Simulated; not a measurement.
# MgF (doublet): PBE, BLYP, r2SCAN, B97M-V, PBE0, B3LYP, wB97M-V, B2PLYP over vertical spin and charge gaps, def2-QZVPP, part 2 of 3

Gaussian basis; def2-QZVPP, all electrons in the functionals, frozen cores in the correlation of double hybrids and RPA.

## (14) B97M-V, charge 0, doublet

in.yaml reads:

```yaml
crystal:
  periodic: [false, false, false]
  atoms:
    - {symbol: F, position_ang: [0.000000, 0.000000, 0.000000]}
    - {symbol: Mg, position_ang: [0.000000, 0.000000, 1.763800]}
basis:
  gaussian: {orbitals: "def2-QZVPP.json"}
magnetization: {spin_polarized: true, initial_magnetization: 1}
hamiltonian: {xc: {name: B97M-V}}
```

The run is started by

```
$ dft run in.yaml --threads 1 --pin off --events-out ev --progress --plain --max-ram 2393MiB
```

The program printed, shortened:

```text
Functional definition: B97M-V
  name "B97M-V"
  cite "Mardirossian & Head-Gordon, J. Chem. Phys. 142, 074111 (2015) doi:10.1063/1.4907719"
  cite "Becke, J. Chem. Phys. 107, 8554 (1997) doi:10.1063/1.475007"
  cite "Vydrov & Van Voorhis, J. Chem. Phys. 133, 244103 (2010) doi:10.1063/1.3521275"
  # Of w^i u^j: cxij and so on, Table III.
[...]
  gx(w, u) = cx00 + cx01*u + cx02*u^2 + (cx10 + cx11*u)*w
[...]
  gos(w, u) = cos00 + cos01*u + cos03*u^3 + cos10*w + cos32*w^3*u^2
[...]
      + integral(e_c_pw_mod_opposite_spin*gos(b97_w_opposite, b97_u_opposite)) + vv10(b, c)
559 factors; their error is unknown
[...]
mean field -8161.56310092 eV, -299.9319118525 hartree, gradient 2.1e-5 eV, S^2 0.750855; 0 other end points of the search recorded, 0 dependent functions left out
reference -8161.56316668 eV, -299.9319142692 hartree; 11, 10 occupied and 109, 110 virtual orbitals, 559 factors
Total energy: -8161.56316668 eV, -299.9319142692 hartree
```

Wall time 4.6 s (1 thread of Intel Xeon Platinum 8488C, shared host); peak memory 0.26 GiB.

From the report: ⟨S²⟩ of the determinant 0.751 (pure doublet: 0.75).

## (15) B97M-V, charge 0, quartet

in.yaml, as its differences from that of step 14:

```diff
@@ -7,3 +7,3 @@
   gaussian: {orbitals: "def2-QZVPP.json"}
-magnetization: {spin_polarized: true, initial_magnetization: 1}
+magnetization: {spin_polarized: true, initial_magnetization: 3}
 hamiltonian: {xc: {name: B97M-V}}
```

Launched as before.

The program printed, shortened:

```text
Functional definition: B97M-V
  name "B97M-V"
  cite "Mardirossian & Head-Gordon, J. Chem. Phys. 142, 074111 (2015) doi:10.1063/1.4907719"
  cite "Becke, J. Chem. Phys. 107, 8554 (1997) doi:10.1063/1.475007"
  cite "Vydrov & Van Voorhis, J. Chem. Phys. 133, 244103 (2010) doi:10.1063/1.3521275"
  # Of w^i u^j: cxij and so on, Table III.
[...]
  gx(w, u) = cx00 + cx01*u + cx02*u^2 + (cx10 + cx11*u)*w
[...]
  gos(w, u) = cos00 + cos01*u + cos03*u^3 + cos10*w + cos32*w^3*u^2
[...]
      + integral(e_c_pw_mod_opposite_spin*gos(b97_w_opposite, b97_u_opposite)) + vv10(b, c)
559 factors; their error is unknown
[...]
mean field -8153.44007905 eV, -299.6333963048 hartree, gradient 9.8e-6 eV, S^2 3.752610; 10 other end points of the search recorded, 0 dependent functions left out
reference -8153.44013698 eV, -299.6333984340 hartree; 12, 9 occupied and 108, 111 virtual orbitals, 559 factors
Total energy: -8153.44013698 eV, -299.6333984340 hartree
```

Wall time 21 s (1 thread of Intel Xeon Platinum 8488C, shared host); peak memory 0.29 GiB.

From the report: ⟨S²⟩ of the determinant 3.753 (pure quartet: 3.75).

From charge 0, doublet: +187.3 kcal/mol.

## (16) B97M-V, charge 1, singlet

in.yaml, as its differences from that of step 15:

```diff
@@ -7,3 +7,3 @@
   gaussian: {orbitals: "def2-QZVPP.json"}
-magnetization: {spin_polarized: true, initial_magnetization: 3}
+total_charge: 1
 hamiltonian: {xc: {name: B97M-V}}
```

The command is unchanged.

The program printed, shortened:

```text
Functional definition: B97M-V
  name "B97M-V"
  cite "Mardirossian & Head-Gordon, J. Chem. Phys. 142, 074111 (2015) doi:10.1063/1.4907719"
  cite "Becke, J. Chem. Phys. 107, 8554 (1997) doi:10.1063/1.475007"
  cite "Vydrov & Van Voorhis, J. Chem. Phys. 133, 244103 (2010) doi:10.1063/1.3521275"
  # Of w^i u^j: cxij and so on, Table III.
[...]
  gx(w, u) = cx00 + cx01*u + cx02*u^2 + (cx10 + cx11*u)*w
[...]
  gos(w, u) = cos00 + cos01*u + cos03*u^3 + cos10*w + cos32*w^3*u^2
[...]
      + integral(e_c_pw_mod_opposite_spin*gos(b97_w_opposite, b97_u_opposite)) + vv10(b, c)
559 factors; their error is unknown
[...]
mean field -8153.73828007 eV, -299.6443549903 hartree, gradient 2.5e-5 eV, S^2 0.000000; 0 other end points of the search recorded, 0 dependent functions left out
reference -8153.73833898 eV, -299.6443571552 hartree; 10, 10 occupied and 110, 110 virtual orbitals, 559 factors
Total energy: -8153.73833898 eV, -299.6443571552 hartree
```

It took 2 s on 1 thread of Intel Xeon Platinum 8488C, shared host.

From charge 0, doublet: +180.4 kcal/mol.

## (17) B97M-V, charge 1, triplet

in.yaml, as its differences from that of step 16:

```diff
@@ -8,2 +8,3 @@
 total_charge: 1
+magnetization: {spin_polarized: true, initial_magnetization: 2}
 hamiltonian: {xc: {name: B97M-V}}
```

The command is unchanged.

The program printed, shortened:

```text
Functional definition: B97M-V
  name "B97M-V"
  cite "Mardirossian & Head-Gordon, J. Chem. Phys. 142, 074111 (2015) doi:10.1063/1.4907719"
  cite "Becke, J. Chem. Phys. 107, 8554 (1997) doi:10.1063/1.475007"
  cite "Vydrov & Van Voorhis, J. Chem. Phys. 133, 244103 (2010) doi:10.1063/1.3521275"
  # Of w^i u^j: cxij and so on, Table III.
[...]
  gx(w, u) = cx00 + cx01*u + cx02*u^2 + (cx10 + cx11*u)*w
[...]
  gos(w, u) = cos00 + cos01*u + cos03*u^3 + cos10*w + cos32*w^3*u^2
[...]
      + integral(e_c_pw_mod_opposite_spin*gos(b97_w_opposite, b97_u_opposite)) + vv10(b, c)
559 factors; their error is unknown
[...]
mean field -8148.88552987 eV, -299.4660197099 hartree, gradient 2.3e-5 eV, S^2 2.002589; 1 other end points of the search recorded, 0 dependent functions left out
reference -8148.88559706 eV, -299.4660221790 hartree; 11, 9 occupied and 109, 111 virtual orbitals, 559 factors
Total energy: -8148.88559706 eV, -299.4660221790 hartree
```

Run time: 4.2 s. Hardware: 1 thread of Intel Xeon Platinum 8488C, shared host; peak memory 0.26 GiB.

From the report: ⟨S²⟩ of the determinant 2.003 (pure triplet: 2.00).

From charge 0, doublet: +292.4 kcal/mol.

## (18) PBE0, charge 0, doublet

in.yaml reads:

```yaml
crystal:
  periodic: [false, false, false]
  atoms:
    - {symbol: F, position_ang: [0.000000, 0.000000, 0.000000]}
    - {symbol: Mg, position_ang: [0.000000, 0.000000, 1.763800]}
basis:
  gaussian: {orbitals: "def2-QZVPP.json"}
magnetization: {spin_polarized: true, initial_magnetization: 1}
hamiltonian: {xc: {name: PBE0}}
output: {orbitals: {seedname: orbitals}}
```

The command is unchanged.

The program printed, shortened:

```text
Functional definition: PBE0
  name "PBE0"
  cite "Adamo & Barone, J. Chem. Phys. 110, 6158 (1999) doi:10.1063/1.478522"
  cite "Perdew, Burke & Ernzerhof, Phys. Rev. Lett. 77, 3865 (1996) doi:10.1103/PhysRevLett.77.3865"
  parent pbe
[...]
559 factors; their error is unknown
[...]
mean field -8158.42302373 eV, -299.8165161444 hartree, gradient 5.5e-5 eV, S^2 0.750326; 0 other end points of the search recorded, 0 dependent functions left out
reference -8158.42305815 eV, -299.8165174093 hartree; 11, 10 occupied and 109, 110 virtual orbitals, 559 factors
Total energy: -8158.42305815 eV, -299.8165174093 hartree
```

Run time: 1.4 s. Hardware: 1 thread of Intel Xeon Platinum 8488C, shared host.

From the report: ⟨S²⟩ of the determinant 0.750 (pure doublet: 0.75).

## (19) PBE0, charge 0, quartet

in.yaml, as its differences from that of step 18:

```diff
@@ -7,3 +7,3 @@
   gaussian: {orbitals: "def2-QZVPP.json"}
-magnetization: {spin_polarized: true, initial_magnetization: 1}
+magnetization: {spin_polarized: true, initial_magnetization: 3}
 hamiltonian: {xc: {name: PBE0}}
```

Launched as before.

The program printed, shortened:

```text
Functional definition: PBE0
  name "PBE0"
  cite "Adamo & Barone, J. Chem. Phys. 110, 6158 (1999) doi:10.1063/1.478522"
  cite "Perdew, Burke & Ernzerhof, Phys. Rev. Lett. 77, 3865 (1996) doi:10.1103/PhysRevLett.77.3865"
  parent pbe
[...]
559 factors; their error is unknown
[...]
mean field -8150.48638537 eV, -299.5248500642 hartree, gradient 4.9e-6 eV, S^2 3.751794; 6 other end points of the search recorded, 0 dependent functions left out
reference -8150.48641939 eV, -299.5248513146 hartree; 12, 9 occupied and 108, 111 virtual orbitals, 559 factors
Total energy: -8150.48641939 eV, -299.5248513146 hartree
```

Wall time 5.5 s (1 thread of Intel Xeon Platinum 8488C, shared host); peak memory 0.25 GiB.

From the report: ⟨S²⟩ of the determinant 3.752 (pure quartet: 3.75).

From charge 0, doublet: +183.0 kcal/mol.

## (20) PBE0, charge 1, singlet

in.yaml, as its differences from that of step 19:

```diff
@@ -7,3 +7,3 @@
   gaussian: {orbitals: "def2-QZVPP.json"}
-magnetization: {spin_polarized: true, initial_magnetization: 3}
+total_charge: 1
 hamiltonian: {xc: {name: PBE0}}
```

Launched as before.

The program printed, shortened:

```text
Functional definition: PBE0
  name "PBE0"
  cite "Adamo & Barone, J. Chem. Phys. 110, 6158 (1999) doi:10.1063/1.478522"
  cite "Perdew, Burke & Ernzerhof, Phys. Rev. Lett. 77, 3865 (1996) doi:10.1103/PhysRevLett.77.3865"
  parent pbe
[...]
559 factors; their error is unknown
[...]
mean field -8150.44138417 eV, -299.5231963007 hartree, gradient 3.1e-5 eV, S^2 0.000000; 0 other end points of the search recorded, 0 dependent functions left out
reference -8150.44141453 eV, -299.5231974164 hartree; 10, 10 occupied and 110, 110 virtual orbitals, 559 factors
Total energy: -8150.44141453 eV, -299.5231974164 hartree
```

Run time: 0.99 s. Hardware: 1 thread of Intel Xeon Platinum 8488C, shared host.

From charge 0, doublet: +184.1 kcal/mol.

## (21) PBE0, charge 1, triplet

in.yaml, as its differences from that of step 20:

```diff
@@ -8,2 +8,3 @@
 total_charge: 1
+magnetization: {spin_polarized: true, initial_magnetization: 2}
 hamiltonian: {xc: {name: PBE0}}
```

Launched as before.

The program printed, shortened:

```text
Functional definition: PBE0
  name "PBE0"
  cite "Adamo & Barone, J. Chem. Phys. 110, 6158 (1999) doi:10.1063/1.478522"
  cite "Perdew, Burke & Ernzerhof, Phys. Rev. Lett. 77, 3865 (1996) doi:10.1103/PhysRevLett.77.3865"
  parent pbe
[...]
559 factors; their error is unknown
[...]
mean field -8145.67313825 eV, -299.3479664952 hartree, gradient 2.3e-5 eV, S^2 2.001756; 1 other end points of the search recorded, 0 dependent functions left out
reference -8145.67316974 eV, -299.3479676523 hartree; 11, 9 occupied and 109, 111 virtual orbitals, 559 factors
Total energy: -8145.67316974 eV, -299.3479676523 hartree
```

It took 3.1 s on 1 thread of Intel Xeon Platinum 8488C, shared host; peak memory 0.25 GiB.

From the report: ⟨S²⟩ of the determinant 2.002 (pure triplet: 2.00).

From charge 0, doublet: +294.0 kcal/mol.

## (22) B3LYP, charge 0, doublet

in.yaml reads:

```yaml
crystal:
  periodic: [false, false, false]
  atoms:
    - {symbol: F, position_ang: [0.000000, 0.000000, 0.000000]}
    - {symbol: Mg, position_ang: [0.000000, 0.000000, 1.763800]}
basis:
  gaussian: {orbitals: "def2-QZVPP.json"}
magnetization: {spin_polarized: true, initial_magnetization: 1}
hamiltonian: {xc: {name: B3LYP}}
```

Same command.

The program printed, shortened:

```text
Functional definition: B3LYP
  name "B3LYP"
  cite "Stephens, Devlin, Chabalowski & Frisch, J. Phys. Chem. 98, 11623 (1994) doi:10.1021/j100096a001"
  cite "Becke, Phys. Rev. A 38, 3098 (1988) doi:10.1103/PhysRevA.38.3098"
  cite "Lee, Yang & Parr, Phys. Rev. B 37, 785 (1988) doi:10.1103/PhysRevB.37.785"
  cite "Vosko, Wilk & Nusair, Can. J. Phys. 58, 1200 (1980) doi:10.1139/p80-159"
[...]
559 factors; their error is unknown
[...]
mean field -8164.54670758 eV, -300.0415573752 hartree, gradient 8.3e-6 eV, S^2 0.750275; 0 other end points of the search recorded, 0 dependent functions left out
reference -8164.54690409 eV, -300.0415645968 hartree; 11, 10 occupied and 109, 110 virtual orbitals, 559 factors
Total energy: -8164.54690409 eV, -300.0415645968 hartree
```

Run time: 1.6 s. Hardware: 1 thread of Intel Xeon Platinum 8488C, shared host.

From the report: ⟨S²⟩ of the determinant 0.750 (pure doublet: 0.75).

## (23) B3LYP, charge 0, quartet

in.yaml, as its differences from that of step 22:

```diff
@@ -7,3 +7,3 @@
   gaussian: {orbitals: "def2-QZVPP.json"}
-magnetization: {spin_polarized: true, initial_magnetization: 1}
+magnetization: {spin_polarized: true, initial_magnetization: 3}
 hamiltonian: {xc: {name: B3LYP}}
```

Same command.

The program printed, shortened:

```text
Functional definition: B3LYP
  name "B3LYP"
  cite "Stephens, Devlin, Chabalowski & Frisch, J. Phys. Chem. 98, 11623 (1994) doi:10.1021/j100096a001"
  cite "Becke, Phys. Rev. A 38, 3098 (1988) doi:10.1103/PhysRevA.38.3098"
  cite "Lee, Yang & Parr, Phys. Rev. B 37, 785 (1988) doi:10.1103/PhysRevB.37.785"
  cite "Vosko, Wilk & Nusair, Can. J. Phys. 58, 1200 (1980) doi:10.1139/p80-159"
[...]
559 factors; their error is unknown
[...]
mean field -8156.32522956 eV, -299.7394236304 hartree, gradient 6.4e-6 eV, S^2 3.751743; 6 other end points of the search recorded, 0 dependent functions left out
reference -8156.32544103 eV, -299.7394314020 hartree; 12, 9 occupied and 108, 111 virtual orbitals, 559 factors
Total energy: -8156.32544103 eV, -299.7394314020 hartree
```

Run time: 7 s. Hardware: 1 thread of Intel Xeon Platinum 8488C, shared host; peak memory 0.25 GiB.

From the report: ⟨S²⟩ of the determinant 3.752 (pure quartet: 3.75).

From charge 0, doublet: +189.6 kcal/mol.

## (24) B3LYP, charge 1, singlet

in.yaml, as its differences from that of step 23:

```diff
@@ -7,3 +7,3 @@
   gaussian: {orbitals: "def2-QZVPP.json"}
-magnetization: {spin_polarized: true, initial_magnetization: 3}
+total_charge: 1
 hamiltonian: {xc: {name: B3LYP}}
```

Same command.

The program printed, shortened:

```text
Functional definition: B3LYP
  name "B3LYP"
  cite "Stephens, Devlin, Chabalowski & Frisch, J. Phys. Chem. 98, 11623 (1994) doi:10.1021/j100096a001"
  cite "Becke, Phys. Rev. A 38, 3098 (1988) doi:10.1103/PhysRevA.38.3098"
  cite "Lee, Yang & Parr, Phys. Rev. B 37, 785 (1988) doi:10.1103/PhysRevB.37.785"
  cite "Vosko, Wilk & Nusair, Can. J. Phys. 58, 1200 (1980) doi:10.1139/p80-159"
[...]
559 factors; their error is unknown
[...]
mean field -8156.45360451 eV, -299.7441413231 hartree, gradient 1.1e-5 eV, S^2 0.000000; 0 other end points of the search recorded, 0 dependent functions left out
reference -8156.45380081 eV, -299.7441485369 hartree; 10, 10 occupied and 110, 110 virtual orbitals, 559 factors
Total energy: -8156.45380081 eV, -299.7441485369 hartree
```

Run time: 0.93 s. Hardware: 1 thread of Intel Xeon Platinum 8488C, shared host.

From charge 0, doublet: +186.6 kcal/mol.

## (25) B3LYP, charge 1, triplet

in.yaml, as its differences from that of step 24:

```diff
@@ -8,2 +8,3 @@
 total_charge: 1
+magnetization: {spin_polarized: true, initial_magnetization: 2}
 hamiltonian: {xc: {name: B3LYP}}
```

Launched as before.

The program printed, shortened:

```text
Functional definition: B3LYP
  name "B3LYP"
  cite "Stephens, Devlin, Chabalowski & Frisch, J. Phys. Chem. 98, 11623 (1994) doi:10.1021/j100096a001"
  cite "Becke, Phys. Rev. A 38, 3098 (1988) doi:10.1103/PhysRevA.38.3098"
  cite "Lee, Yang & Parr, Phys. Rev. B 37, 785 (1988) doi:10.1103/PhysRevB.37.785"
  cite "Vosko, Wilk & Nusair, Can. J. Phys. 58, 1200 (1980) doi:10.1139/p80-159"
[...]
559 factors; their error is unknown
[...]
mean field -8151.59870419 eV, -299.5657270271 hartree, gradient 2.0e-5 eV, S^2 2.001658; 1 other end points of the search recorded, 0 dependent functions left out
reference -8151.59889593 eV, -299.5657340734 hartree; 11, 9 occupied and 109, 111 virtual orbitals, 559 factors
Total energy: -8151.59889593 eV, -299.5657340734 hartree
```

Run time: 2.7 s. Hardware: 1 thread of Intel Xeon Platinum 8488C, shared host.

From the report: ⟨S²⟩ of the determinant 2.002 (pure triplet: 2.00).

From charge 0, doublet: +298.6 kcal/mol.

[end of part 2 of 3]
